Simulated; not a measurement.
# The cluster Na₂Cl₂: a spread of methods and bases

How do the results and run time of the cluster Na₂Cl₂ respond when the settings are drawn wide?

Computed with an electronic-structure code, Gaussian basis. Level: the settings change from run to run.

1 further run of the same task is left out (set aside as unsound or not needed). Runs told in other sessions of the task aren't counted.

### 1 The molecule

An earlier PBE0-D4 in a triple-zeta def2 set relaxation fixed the geometry.

4 atoms, charge 0, spin multiplicity 1.

Atoms are counted from 1 here; the program's logs count them from 0.

Bond lengths: Na1–Cl3 2.531 Å, Na1–Cl4 2.532 Å, Na2–Cl3 2.532 Å, Na2–Cl4 2.531 Å. Angles: Cl3–Na1–Cl4 101.9°, Cl3–Na2–Cl4 101.9°, Na1–Cl3–Na2 78.1°, Na1–Cl4–Na2 78.1°.

### 2 revPBE0/aug-pcseg-2

Set apart from the defaults: multiplicity 3, atoms shaken by 0.08 Å, D3(BJ) dispersion.

The input, in.yaml:

```yaml
crystal:
  periodic: [false, false, false]
  atoms:
    - {symbol: Na, position_ang: [0.183702, 1.505930, -0.620566]}
    - {symbol: Na, position_ang: [0.151269, -1.339856, 0.573269]}
    - {symbol: Cl, position_ang: [1.921016, 0.117929, 0.511538]}
    - {symbol: Cl, position_ang: [-1.924112, -0.126374, -0.411358]}
basis:
  gaussian: {orbitals: aug-pcseg-2}
magnetization: {spin_polarized: true, initial_magnetization: 2}
hamiltonian: {xc: {name: revPBE0}, dispersion: d3bj}
```

Run with:

```
dft run in.yaml --threads 4 --pin off --events-out ev --progress --plain --max-ram 3916MiB
```

The log of the run:

```text
Functional definition: revPBE0
  name "revPBE0"
  cite "Zhang & Yang, Phys. Rev. Lett. 80, 890 (1998) doi:10.1103/PhysRevLett.80.890"
  cite "Adamo & Barone, J. Chem. Phys. 110, 6158 (1999) doi:10.1063/1.478522"
  cite "Perdew, Burke & Ernzerhof, Phys. Rev. Lett. 77, 3865 (1996) doi:10.1103/PhysRevLett.77.3865"
  parameter a = 0.25
  parameter kappa = 1.245
  parameter beta = 0.06672455060314922
  exchange = (1 - a)*pbe_x(kappa = kappa, mu = beta*pi^2/3) + a*exact_x
  correlation = pbe_c(beta = beta)
1204 factors; their error is unknown
mean field evaluation 1: about -33870.4633 eV, gradient 1.7e1 eV
mean field evaluation 2: about -33862.3615 eV, gradient 3.7e1 eV
mean field evaluation 4: about -33870.7987 eV, gradient 1.4e1 eV
mean field evaluation 8: about -33872.5454 eV, gradient 1.2e0 eV
mean field evaluation 16: about -33872.7614 eV, gradient 1.6e-2 eV
mean field evaluation 32: about -33872.7616 eV, gradient 3.0e-4 eV
mean field evaluation 64: about -33872.6829 eV, gradient 8.9e-1 eV
mean field -33872.76163261 eV, -1244.8010302161 hartree, gradient 9.0e-6 eV, S^2 2.005271; 7 other end points of the search recorded, 0 dependent functions left out
reference -33872.76168813 eV, -1244.8010322562 hartree; 29, 27 occupied and 127, 129 virtual orbitals, 1204 factors
Total energy: -33872.98323774 eV, -1244.8091740541 hartree
```

It took 24 s on 4 threads of Arm Neoverse V1, shared host; peak memory 0.78 GiB.

⟨S²⟩ 2.005.

### 3 rPW86-PBE/cc-pVTZ-DK

Options: charge +1, multiplicity 2, atoms shaken by 0.08 Å, a point charge of -1.00 e beside it, D3(BJ) dispersion, the search for lower states set to full.

The input, in.yaml:

```yaml
crystal:
  periodic: [false, false, false]
  atoms:
    - {symbol: Na, position_ang: [0.079198, 1.519418, -0.716598]}
    - {symbol: Na, position_ang: [0.062629, -1.558343, 0.716429]}
    - {symbol: Cl, position_ang: [1.897678, 0.108645, 0.289389]}
    - {symbol: Cl, position_ang: [-1.847808, -0.016870, -0.401800]}
basis:
  gaussian: {orbitals: cc-pVTZ-DK, point_charges: [{charge: -1.00, position_ang: [4.752, 0.861, 0.251]}]}
total_charge: 1
magnetization: {spin_polarized: true, initial_magnetization: 1}
hamiltonian: {xc: {name: rPW86-PBE}, dispersion: d3bj}
scf: {lower_state_search: full}
```

The command is unchanged.

The log of the run:

```text
Functional definition: rPW86-PBE
  name "rPW86-PBE"
  cite "Murray, Lee & Langreth, J. Chem. Theory Comput. 5, 2754 (2009) doi:10.1021/ct900365q"
  cite "Perdew, Burke & Ernzerhof, Phys. Rev. Lett. 77, 3865 (1996) doi:10.1103/PhysRevLett.77.3865"
  parent pbe
  exchange = rpw86_x
  correlation = pbe_c
1040 factors; their error is unknown
mean field evaluation 1: about -33993.9342 eV, gradient 3.4e1 eV
mean field evaluation 2: about -33946.3105 eV, gradient 8.4e1 eV
mean field evaluation 4: about -33993.8566 eV, gradient 2.7e1 eV
mean field evaluation 8: about -34000.5813 eV, gradient 1.5e0 eV
mean field evaluation 16: about -34000.5772 eV, gradient 6.1e-2 eV
mean field evaluation 32: about -34000.5772 eV, gradient 1.8e-5 eV
mean field evaluation 64: about -33999.8731 eV, gradient 1.9e0 eV
mean field evaluation 96: about -33961.7403 eV, gradient 3.8e1 eV
mean field evaluation 128: about -34000.5772 eV, gradient 1.0e-4 eV
mean field evaluation 160: about -34000.5772 eV, gradient 1.1e-5 eV
mean field -34000.57721918 eV, -1249.4981663860 hartree, gradient 2.4e-6 eV, S^2 0.753143; 12 other end points of the search recorded, 0 dependent functions left out
reference -34000.57737946 eV, -1249.4981722760 hartree; 28, 27 occupied and 108, 109 virtual orbitals, 1040 factors
Total energy: -34000.68810614 eV, -1249.5022414063 hartree
Relativity: scalar
```

Wall time 32 s (4 threads of Arm Neoverse V1, shared host).

⟨S²⟩ 0.753.

### 4 SPW92/def2-SVPD

Options: unrestricted orbitals, atoms shaken by 0.08 Å.

The input, in.yaml:

```yaml
crystal:
  periodic: [false, false, false]
  atoms:
    - {symbol: Na, position_ang: [-0.031233, 1.490149, -0.673248]}
    - {symbol: Na, position_ang: [0.014595, -1.409879, 0.604763]}
    - {symbol: Cl, position_ang: [1.945560, 0.177302, 0.278591]}
    - {symbol: Cl, position_ang: [-2.041322, -0.125480, -0.326577]}
basis:
  gaussian: {orbitals: def2-SVPD}
magnetization: {spin_polarized: true, initial_magnetization: 0}
hamiltonian: {xc: {name: SPW92}}
scf: {omitted_lower_state_checks: [starts]}
```

Launched as before.

The log of the run:

```text
Functional definition: SPW92
  name "SPW92"
  cite "Dirac, Proc. Camb. Phil. Soc. 26, 376 (1930) doi:10.1017/S0305004100016108"
  cite "Slater, Phys. Rev. 81, 385 (1951) doi:10.1103/PhysRev.81.385"
  cite "Perdew & Wang, Phys. Rev. B 45, 13244 (1992) doi:10.1103/PhysRevB.45.13244"
  exchange = slater_x
  correlation = pw_c
these checks for a lower state are left out or cut short: starts
942 factors; their error is unknown
mean field evaluation 1: about -33743.2189 eV, gradient 2.1e1 eV
mean field evaluation 2: about -33739.2471 eV, gradient 3.5e1 eV
mean field evaluation 4: about -33745.8401 eV, gradient 1.2e0 eV
mean field evaluation 8: about -33745.7484 eV, gradient 7.8e-2 eV
mean field -33745.74839314 eV, -1240.1333797580 hartree, gradient 2.5e-5 eV, S^2 0.000000; 0 other end points of the search recorded, 0 dependent functions left out
reference -33745.74850026 eV, -1240.1333836948 hartree; 28, 28 occupied and 62, 62 virtual orbitals, 942 factors
Total energy: -33745.74850026 eV, -1240.1333836948 hartree
Checks for a lower state left out: starts
```

Run time: 1.6 s. Hardware: 4 threads of Arm Neoverse V1, shared host.

⟨S²⟩ 0.000.

### 5 RPBE/aug-pcseg-2

This run has a grid of angular degree 11, D3(BJ) dispersion.

The input, in.yaml:

```yaml
crystal:
  periodic: [false, false, false]
  atoms:
    - {symbol: Na, position_ang: [0.019315, 1.450480, -0.662655]}
    - {symbol: Na, position_ang: [-0.019239, -1.450349, 0.663162]}
    - {symbol: Cl, position_ang: [1.927021, 0.140274, 0.361578]}
    - {symbol: Cl, position_ang: [-1.927096, -0.140405, -0.362095]}
basis:
  gaussian: {orbitals: aug-pcseg-2, final_grid: {core_spheres: 5, valence_spheres: 4, degree: 11}}
hamiltonian: {xc: {name: RPBE}, dispersion: d3bj}
scf: {omitted_lower_state_checks: [starts]}
output: {forces: true}
```

The command is unchanged.

The log of the run:

```text
Functional definition: RPBE
  name "RPBE"
  cite "Hammer, Hansen & Nørskov, Phys. Rev. B 59, 7413 (1999) doi:10.1103/PhysRevB.59.7413"
  cite "Perdew, Burke & Ernzerhof, Phys. Rev. Lett. 77, 3865 (1996) doi:10.1103/PhysRevLett.77.3865"
  parameter kappa = 0.804
  parameter beta = 0.06672455060314922
  exchange = rpbe_x(kappa = kappa, mu = beta*pi^2/3)
  correlation = pbe_c(beta = beta)
these checks for a lower state are left out or cut short: starts
1160 factors; their error is unknown
mean field evaluation 1: about -33878.6579 eV, gradient 3.2e1 eV
mean field evaluation 2: about -33873.1887 eV, gradient 5.6e1 eV
mean field evaluation 4: about -33881.7474 eV, gradient 2.2e0 eV
mean field evaluation 8: about -33881.7681 eV, gradient 5.9e-2 eV
mean field -33881.73201930 eV, -1245.1306858463 hartree, gradient 4.7e-5 eV, S^2 0.000000; 0 other end points of the search recorded, 0 dependent functions left out
the calculation of the forces begins
reference -33881.73207384 eV, -1245.1306878509 hartree; 28, 28 occupied and 128, 128 virtual orbitals, 1160 factors
Total energy: -33882.86842566 eV, -1245.1724480100 hartree
Atom 0 at     0.019315     1.450480    -0.662655 Å, force    -0.005068    -0.198530     0.090036 eV/Å
Atom 1 at    -0.019239    -1.450349     0.663162 Å, force     0.003498     0.198874    -0.090870 eV/Å
Atom 2 at     1.927021     0.140274     0.361578 Å, force     0.030638     0.000766     0.006590 eV/Å
Atom 3 at    -1.927096    -0.140405    -0.362095 Å, force    -0.029068    -0.001110    -0.005757 eV/Å
Dipole moment:     0.000164     0.000149     0.000684 e Å
Checks for a lower state left out: starts
```

Wall time 1.8 s (4 threads of Arm Neoverse V1, shared host).

Largest force 0.219 eV/Å, dipole 0.00 D.

### 6 All runs side by side

| level | charge | multiplicity | geometry | functions | energy (eV) | time |
| --- | --- | --- | --- | --- | --- | --- |
| revPBE0/aug-pcseg-2 | 0 | 3 | shaken | 156 | -33872.983 | 24 s |
| rPW86-PBE/cc-pVTZ-DK | 1 | 2 | shaken, point charge | 136 | -34000.688 | 32 s |
| SPW92/def2-SVPD | 0 | 1 | shaken | 90 | -33745.749 | 1.6 s |
| RPBE/aug-pcseg-2 | 0 | 1 | relaxed | 156 | -33882.868 | 1.8 s |

### 7 What came out

| quantity | value |
| --- | --- |
| runs | 4 |
| quickest | SPW92/def2-SVPD, 1.6 s |
| slowest | rPW86-PBE/cc-pVTZ-DK, 32 s |

In words: The runs differ in state or geometry as well as level, so their energies can't be set against each other. Run time spans a factor of 20, from SPW92/def2-SVPD to rPW86-PBE/cc-pVTZ-DK. The jobs differ in tasks and options as well as level. At the PBE0-D4/def2-TZVP geometry and in the same state, the sound runs without point charges leave forces up to 0.22 eV/Å (RPBE/aug-pcseg-2).
